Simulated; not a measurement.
Ge:
```
Ge
1.0
    0.00000     2.81103     2.81103
    2.81103     0.00000     2.81103
    2.81103     2.81103     0.00000
Ge
2
Direct
  0.50000   0.50000   0.50000
  0.75000   0.75000   0.75000
```

Relaxed with LDA.

Which orbitals make up the states near the Fermi level in LDA in a plane-wave PAW code?

Within 0.5 eV of the Fermi level: Ge 4p 82 %, Ge 4s 16 %. Projections are on Löwdin-orthogonalised atomic valence shells; empty p or d shells of many metals are not among them.

Tabulate the density of states.

States/eV per cell of 2 atoms, in 0.25 eV bins, energy from the Fermi level.

| E (eV) | total | Ge 4p | Ge 4s |
|---|---|---|---|
| -7.85 | 0.86 | 0.38 | 0.48 |
| -7.60 | 1.14 | 0.58 | 0.56 |
| -7.35 | 0.69 | 0.33 | 0.35 |
| -7.10 | 0.55 | 0.26 | 0.28 |
| -6.85 | 0.46 | 0.22 | 0.24 |
| -6.60 | 0.39 | 0.19 | 0.20 |
| -6.35 | 0.34 | 0.16 | 0.17 |
| -6.10 | 0.30 | 0.14 | 0.15 |
| -5.85 | 0.26 | 0.12 | 0.13 |
| -5.60 | 0.23 | 0.11 | 0.12 |
| -5.35 | 0.20 | 0.10 | 0.10 |
| -5.10 | 0.17 | 0.09 | 0.09 |
| -4.85 | 0.15 | 0.08 | 0.08 |
| -4.60 | 0.25 | 0.18 | 0.07 |
| -4.35 | 1.11 | 1.02 | 0.08 |
| -4.10 | 1.17 | 1.07 | 0.09 |
| -3.85 | 1.02 | 0.92 | 0.09 |
| -3.60 | 1.07 | 0.97 | 0.09 |
| -3.35 | 1.18 | 1.09 | 0.08 |
| -3.10 | 1.45 | 1.37 | 0.08 |
| -2.85 | 1.41 | 1.33 | 0.07 |
| -2.60 | 1.34 | 1.27 | 0.06 |
| -2.35 | 1.27 | 1.21 | 0.05 |
| -2.10 | 1.20 | 1.15 | 0.05 |
| -1.85 | 1.15 | 1.10 | 0.04 |
| -1.60 | 1.09 | 1.06 | 0.03 |
| -1.35 | 0.78 | 0.76 | 0.02 |
| -1.10 | 0.52 | 0.50 | 0.01 |
| -0.85 | 0.36 | 0.35 | 0.01 |
| -0.60 | 0.25 | 0.24 | 0.00 |
| -0.35 | 0.15 | 0.15 | 0.00 |
| -0.10 | 0.04 | 0.04 | 0.00 |
| 0.15 | 0.01 | 0.00 | 0.01 |
| 0.40 | 0.08 | 0.04 | 0.04 |
| 0.65 | 0.33 | 0.19 | 0.13 |
| 0.90 | 0.62 | 0.37 | 0.21 |
| 1.15 | 0.90 | 0.55 | 0.30 |
| 1.40 | 1.24 | 0.77 | 0.38 |
| 1.65 | 1.77 | 1.12 | 0.52 |
| 1.90 | 1.45 | 0.93 | 0.41 |
| 2.15 | 1.00 | 0.63 | 0.27 |
| 2.40 | 0.88 | 0.57 | 0.22 |
| 2.65 | 1.00 | 0.66 | 0.24 |
| 2.90 | 1.01 | 0.69 | 0.22 |
| 3.15 | 0.88 | 0.65 | 0.14 |
| 3.40 | 1.62 | 1.26 | 0.15 |
| 3.65 | 1.64 | 1.27 | 0.15 |
| 3.90 | 1.18 | 0.92 | 0.10 |
| 4.15 | 1.05 | 0.82 | 0.09 |
| 4.40 | 1.09 | 0.82 | 0.08 |
| 4.65 | 1.44 | 1.02 | 0.09 |

Space group Fd-3m (diamond). The cell was relaxed with LDA under the symmetry of its start. The measured gap is 0.79 eV (static lattice; measured zero-point renormalisation of 52 meV added back; as given in Anna Miglio, Véronique Brousseau-Couture, Emile Godbout et al., npj Computational Materials (2020), arXiv:2011.12765), which this level misses. Scalar-relativistic: spin–orbit coupling is off unless named, which matters more the heavier the elements.

Potentials: the later of the program's two PAW sets.
